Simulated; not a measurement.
According to LDA in a plane-wave PAW code, PbO in the tetragonal phase (P4/nmm; Pb on 2c, O on 2a) relaxes to a = 3.944 Å, c = 4.893 Å. O has 4 nearest neighbours from 2.30 Å (tetrahedral). Its formation energy from the elements is -1.14 eV/atom, with no fitted shifts.

The Kohn–Sham gap is 1.05 eV (indirect). The valence maximum lies on the M–Γ line, 82 % of the way from M and the conduction minimum at M. The hole mass is 1.5, 1.8, 13 mₑ (principal values).

The bulk modulus is 24.6 GPa. The relaxed-ion elastic constants in GPa are C11 = 80.4, C12 = 75.5, C13 = 19.1, C33 = 24.9, C44 = 20.0, C66 = 63.4. Perturbation theory gives ε∞ = 7.03 (xx = yy), 6.39 (zz). Letting the ions move raises it to ε0 = 19.3 (xx = yy), 9.59 (zz). Born charges are Pb +2.91, O -2.91 e. The phonon dispersion is stable (no imaginary branch). Without the LO–TO term the highest mode at Γ lies at 422 cm^-1.

Measured, for comparison: gap (eV) 2.03 [optical gap; temperature not stated; as given in Jiangang He, Cesare Franchini, Journal of Physics Condensed Matter (2017), arXiv:1706.08159] against 1.05 (no spin–orbit coupling); a (Å) 3.975 [room temperature; as given in P. Canepa, P. Ugliengo, M. Alfredsson, The Journal of Physical Chemistry C (2012), arXiv:1204.2842] against 3.944; c (Å) 5.023 [room temperature; as given in P. Canepa, P. Ugliengo, M. Alfredsson, The Journal of Physical Chemistry C (2012), arXiv:1204.2842] against 4.893. The calculation is for a static lattice.

Symmetry was held in the LDA relaxation. A crystal of weakly bound layers computed without a dispersion correction: the cell and the soft elastic constants depend strongly on that. The references are the lowest solids computed at this level, not always the standard phases (solids in place of the gases). Scalar-relativistic: spin–orbit coupling is off unless named, which matters more the heavier the elements.

Potentials: the later of the program's two PAW sets.
